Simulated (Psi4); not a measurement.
# r2SCAN/cc-pVDZ run of C4H6 (1-butyne)

Aim: the vertical ionisation energy of C4H6 (1-butyne) at r2SCAN/cc-pVDZ, from 2 runs. 

The results are computed with Psi4 1.11.

**The experiment to reproduce.**

NIST CCCBDB quotes, for the gas: dipole moment 0.78 D.

How close the calculation comes is told below.

**1. Starting point**

C4H6 has 10 atoms, charge 0, and is taken as a singlet. SMILES: `C#CCC`. The shape is that of a PBE0-D4/def2-TZVP optimisation.

Bond lengths: C1–C2 1.201 Å, C2–C3 1.453 Å, C3–C4 1.526 Å, C1–H5 1.064 Å, C3–H6 1.095 Å, C3–H7 1.095 Å, C4–H8 1.092 Å, C4–H9 1.091 Å, C4–H10 1.091 Å. Some angles: C1–C2–C3 178.8°, C2–C3–C4 112.8°, C2–C1–H5 179.7°, C2–C3–H6 108.8°, C2–C3–H7 108.8°, C4–C3–H6 110.0°, C4–C3–H7 110.0°, C3–C4–H8 110.4°, C3–C4–H9 110.8°, C3–C4–H10 110.8°.

**2. Energy and gradient at r2SCAN/cc-pVDZ**

File run.py:

```python
import numpy as np
from ase.calculators.psi4 import Psi4
from ase import Atoms

a = Atoms(['C', 'C', 'C', 'C', 'H', 'H', 'H', 'H', 'H', 'H'], positions=[
    [-0.710750, 1.680210, -1.381330],
    [-0.058400, 0.889370, -0.756470],
    [0.705410, -0.079680, 0.011620],
    [-0.176980, -0.989860, 0.861700],
    [-1.283760, 2.383410, -1.937480],
    [1.308110, -0.680710, -0.677310],
    [1.415170, 0.455960, 0.650710],
    [0.435830, -1.700320, 1.420050],
    [-0.763300, -0.406590, 1.573470],
    [-0.871330, -1.551790, 0.235040],
])
calc = Psi4(atoms=a, method='r2scan', basis='cc-pVDZ', memory='2200MB', num_threads=1, charge=0, multiplicity=1, label='psi4-calc')
calc.psi4.set_options({'puream': True, 'e_convergence': 1e-09, 'd_convergence': 1e-08, 'scf_type': 'pk', 'dft_radial_points': 99, 'dft_spherical_points': 590})
a.calc = calc

forces = a.get_forces()
print(f'energy: {a.get_potential_energy():.6f} eV')
print('forces / eV A^-1')
print(np.round(forces, 5))
```

Run with:

```console
python run.py
```

psi4-calc.dat:

```text
[...]
  Running in c1 symmetry.
[...]
  Nuclear repulsion =  103.209979251937085
[...]
  Multiplicity = 1
[...]
  Nalpha       = 15
  Nbeta        = 15
[...]
    Number of basis functions: 86
[...]
   @RKS iter   1:  -155.48926452467754   -2.76161e-01   9.28799e-03 DIIS/ADIIS
[...]
   @RKS iter  12:  -155.86898106842978   -4.26326e-12   2.84996e-09 DIIS
[...]
    Orbital Energies [Eh]
    ---------------------
    Doubly Occupied:
       1A    -10.072225     2A    -10.046346     3A    -10.043650
       4A    -10.033201     5A     -0.769468     6A     -0.691835
       7A     -0.610197     8A     -0.491922     9A     -0.435262
      10A     -0.428957    11A     -0.372819    12A     -0.341091
      13A     -0.333131    14A     -0.240997    15A     -0.239165
[...]
  @RKS Final Energy:  -155.86898106842978
   => Energetics <=
    Nuclear Repulsion Energy =            103.2099792519370851
    One-Electron Energy =                -412.2870973812030115
    Two-Electron Energy =                 177.0028707515625399
    DFT Exchange-Correlation Energy =     -23.7947336907263747
    Empirical Dispersion Energy =           0.0000000000000000
    VV10 Nonlocal Energy =                  0.0000000000000000
    Total Energy =                       -155.8689810684297754
[...]
 Multipole Moments:
 ------------------------------------------------------------------------------------
     Multipole            Electronic (a.u.)      Nuclear  (a.u.)        Total (a.u.)
 ------------------------------------------------------------------------------------
 L = 1.  Multiply by 2.5417464519 to convert [e a0] to [Debye]
 Dipole X            :         -0.3652703            0.5010480            0.1357778
 Dipole Y            :          2.8944719           -3.1222669           -0.2277950
 Dipole Z            :         -2.4480172            2.6319592            0.1839420
 Magnitude           :                                                    0.3227396
[...]
  -Total Gradient:
     Atom            X                  Y                   Z
    ------   -----------------  -----------------  -----------------
       1        0.014760007889    -0.017826702382     0.014076537589
       2       -0.015905997426     0.019113253480    -0.015090456261
       3        0.003121418694    -0.000396870109     0.000098324628
       4       -0.001641880965    -0.001032897073     0.001022302341
       5        0.003531772341    -0.004342361678     0.003432358193
       6       -0.003761724277     0.003438503006     0.003691535052
       7       -0.004341010490    -0.002800289692    -0.003588228104
       8       -0.003294727864     0.003929909088    -0.003104617160
       9        0.003442669366    -0.003269640296    -0.004080280331
      10        0.004059104479     0.003225397440     0.003512198537
[...]
```

On the terminal:

```text
energy: -4241.411013 eV
forces / eV A^-1
[[-0.75899  0.91669 -0.72384]
 [ 0.81792 -0.98284  0.77598]
 [-0.16051  0.02041 -0.00506]
 [ 0.08443  0.05311 -0.05257]
 [-0.18161  0.22329 -0.1765 ]
 [ 0.19344 -0.17681 -0.18983]
 [ 0.22322  0.144    0.18451]
 [ 0.16942 -0.20208  0.15965]
 [-0.17703  0.16813  0.20982]
 [-0.20873 -0.16586 -0.1806 ]]
```

It took 53 s on 1 thread of Intel Xeon Platinum 8488C (Sapphire Rapids), shared host; peak memory 1.4 GiB.

**3. The doublet cation: the energy at U-r2SCAN/cc-pVDZ**

File run.py:

```python
import psi4

psi4.set_memory(2200000000)
psi4.set_num_threads(1)
psi4.core.set_output_file('run.log', False)

molecule = psi4.geometry("""
1 2
C     -0.710750     1.680210    -1.381330
C     -0.058400     0.889370    -0.756470
C      0.705410    -0.079680     0.011620
C     -0.176980    -0.989860     0.861700
H     -1.283760     2.383410    -1.937480
H      1.308110    -0.680710    -0.677310
H      1.415170     0.455960     0.650710
H      0.435830    -1.700320     1.420050
H     -0.763300    -0.406590     1.573470
H     -0.871330    -1.551790     0.235040
units angstrom
symmetry c1
no_reorient
no_com
""")

options = {'reference': 'uks', 'puream': True, 'e_convergence': 1e-09, 'd_convergence': 1e-08, 'scf_type': 'pk', 'dft_radial_points': 99, 'dft_spherical_points': 590, 'maxiter': 100}
psi4.set_options(options)

E = psi4.energy('r2scan/cc-pVDZ')
print(f'r2scan/cc-pVDZ energy: {E:.10f} Eh')
```

Run with:

```console
python run.py
```

run.log:

```text
[...]
  Running in c1 symmetry.
[...]
  Nuclear repulsion =  103.209979251937085
[...]
  Multiplicity = 2
[...]
  Nalpha       = 15
  Nbeta        = 14
[...]
    Number of basis functions: 86
[...]
   @UKS iter   1:  -155.27279001608545   -5.96862e-02   7.56173e-03 DIIS/ADIIS
[...]
   @UKS iter  20:  -155.50551451238266   -8.04903e-11   6.42125e-09 DIIS
[...]
   @S^2 Observed:                7.533886417E-01
[...]
    Orbital Energies [Eh]
    ---------------------
    Alpha Occupied:
       1A    -10.367911     2A    -10.361135     3A    -10.314793
       4A    -10.239870     5A     -1.055170     6A     -0.971967
       7A     -0.832991     8A     -0.764720     9A     -0.689684
      10A     -0.671215    11A     -0.600089    12A     -0.574983
      13A     -0.540239    14A     -0.529333    15A     -0.523822
    Alpha Virtual:
      16A     -0.267622    17A     -0.239831    18A     -0.120872
      19A     -0.095687    20A     -0.065970    21A     -0.053042
      22A     -0.021782    23A     -0.011500    24A     -0.002580
      25A      0.016336    26A      0.105219    27A      0.171436
[...]
  @UKS Final Energy:  -155.50551451238266
   => Energetics <=
    Nuclear Repulsion Energy =            103.2099792519370851
    One-Electron Energy =                -404.6731120683944596
    Two-Electron Energy =                 169.4349833944615966
    DFT Exchange-Correlation Energy =     -23.4773650903869253
    Empirical Dispersion Energy =           0.0000000000000000
    VV10 Nonlocal Energy =                  0.0000000000000000
    Total Energy =                       -155.5055145123826605
[...]
 Multipole Moments:
 ------------------------------------------------------------------------------------
     Multipole            Electronic (a.u.)      Nuclear  (a.u.)        Total (a.u.)
 ------------------------------------------------------------------------------------
 L = 1.  Multiply by 2.5417464519 to convert [e a0] to [Debye]
 Dipole X            :          2.1553094           -2.2744744           -0.1191650
 Dipole Y            :        -12.9959108           14.1733239            1.1774131
 Dipole Z            :         10.9490238          -11.9476045           -0.9985806
 Magnitude           :                                                    1.5484396
[...]
```

On the terminal:

```text
r2scan/cc-pVDZ energy: -155.5055145124 Eh
```

It took 1.7 min on 1 thread of Intel Xeon Platinum 8488C (Sapphire Rapids), shared host; peak memory 1.4 GiB.

**4. What came out**

At r2SCAN/cc-pVDZ:

| quantity | value |
| --- | --- |
| singlet C4H6: total energy | -155.86898 Eh |
| singlet C4H6: dipole moment | 0.82 D |
| singlet C4H6: HOMO energy | -6.51 eV |
| singlet C4H6: LUMO energy | 0.76 eV |
| singlet C4H6: HOMO–LUMO gap | 7.27 eV |
| singlet C4H6: largest force on an atom | 1.496 eV/Å |
| doublet cation: total energy | -155.50551 Eh |
| doublet cation: HOMO energy (highest over α and β) | -14.04 eV |
| doublet cation: LUMO energy (lowest over α and β) | -13.10 eV |
| doublet cation: ⟨S²⟩ | 0.753 |
| vertical ionisation energy (to the doublet cation) | 9.890 eV |

Removing an electron at fixed nuclei costs 9.89 eV (228 kcal/mol). The largest force (singlet C4H6) is 1.50 eV/Å: the shape isn't a stationary point for this species at this level. −ε(HOMO) before ionisation, 6.51 eV, is 3.38 eV below this ionisation energy. At r2SCAN/cc-pVDZ: Experiment gives 0.78 D for the dipole moment (NIST CCCBDB), so the computed value is 0.04 D (5 %) too high.
